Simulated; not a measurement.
**BH4 (doublet): trial inputs and their diagnosis at distance B1–H4 along a hydrogen transfer = 1.358 Å**

1 input is run for BH4 (doublet) as typed; the log has to tell whether the result can be used and what must change.

Method: the settings change from run to run; program: unnamed code, Gaussian basis.

8 further runs of the same task are left out: 6 that didn't finish, 2 set aside as unsound or not needed.

### 1 The geometry

The geometry derives from fragments relaxed apart (PBE0/def2-TZVP) and kept rigid, so it is no stationary point. A hydrogen atom is moved between rigid fragments.

5 atoms, charge 0, spin multiplicity 2.

Atoms are counted from 1 here; the program's logs count them from 0.

Bond lengths: B1–H2 1.193 Å, B1–H3 1.193 Å, B1–H4 1.358 Å. Angles: H2–B1–H3 120.0°, H2–B1–H4 120.0°, H3–B1–H4 120.0°.

Geometry (Å):

```xyz
5
charge 0, multiplicity 2
B    -0.1623    0.0000    0.0000
H    -0.7591    1.0336    0.0000
H    -0.7591   -1.0336    0.0000
H     1.1957    0.0000    0.0000
H     2.0637    0.0000    0.0000
```

### 2 Attempt 1

Input file in.yaml:

```yaml
crystal:
  periodic: [false, false, false]
  atoms:
    - {symbol: B, position_ang: [-0.162336, 0.000000, 0.000000]}
    - {symbol: H, position_ang: [-0.759069, 1.033571, 0.000000]}
    - {symbol: H, position_ang: [-0.759069, -1.033571, 0.000000]}
    - {symbol: H, position_ang: [1.195664, 0.000000, 0.000000]}
    - {symbol: H, position_ang: [2.063664, 0.000000, 0.000000]}
basis:
  gaussian: {orbitals: 6-31G}
magnetization: {spin_polarized: false, initial_magnetization: 1}
correlation: {active_space: {window: {electrons: 1, orbitals: 3}, fixed_orbitals: true, states: [{multiplicity: 2, weights: [0.5, 1, 1, 1]}], root: 2}}
scf: {lower_state_search: off}
```

Launch:

```
$ dft run in.yaml --threads 1 --pin off --events-out ev --progress --plain --max-ram 2393MiB
```

What it wrote:

```text
Functional definition: HF
  name "HF"
  cite "Fock, Z. Phys. 61, 126 (1930) doi:10.1007/BF01340294"
  parent pbe
  exchange = exact_x
  correlation = 0
these checks for a lower state are left out or cut short: stability, starts, cluster_reference, orbital_swaps, neighbouring_geometries, increment
384 factors; integrals over basis functions are off by at most 1.8e-7 eV
mean field evaluation 1: about -729.3463 eV, gradient 9.0e0 eV
mean field evaluation 2: about -729.3418 eV, gradient 9.0e0 eV
mean field evaluation 4: about -729.9355 eV, gradient 6.9e-1 eV
mean field evaluation 8: about -729.9439 eV, gradient 2.0e-2 eV
mean field -729.94390483 eV, -26.8249437288 hartree, gradient 2.3e-6 eV, S^2 0.750000; 0 other end points of the search recorded, 0 dependent functions left out
reference -729.94390483 eV, -26.8249437288 hartree; 5, 4 occupied and 12, 13 virtual orbitals, 384 factors
Error: 4 states are sought, and the space of determinants holds 3 states of this symmetry and spin
```

It took 0.21 s on 1 thread of Intel Xeon Platinum 8259CL at 2.50GHz, shared host.

**Diagnosis.** The run stopped with an error. It says: «4 states are sought, and the space of determinants holds 3 states of this symmetry and spin». Cure: ask for fewer states or enlarge the space.

### 3 How the runs ended

| attempt | level | ended | cause | time |
| --- | --- | --- | --- | --- |
| 1 | CASCI(1,3)/6-31G | stopped by an error | 4 states are sought, and the space of determinants holds 3 states of this symmetry and spin | 0.21 s |

1 stopped by an error.
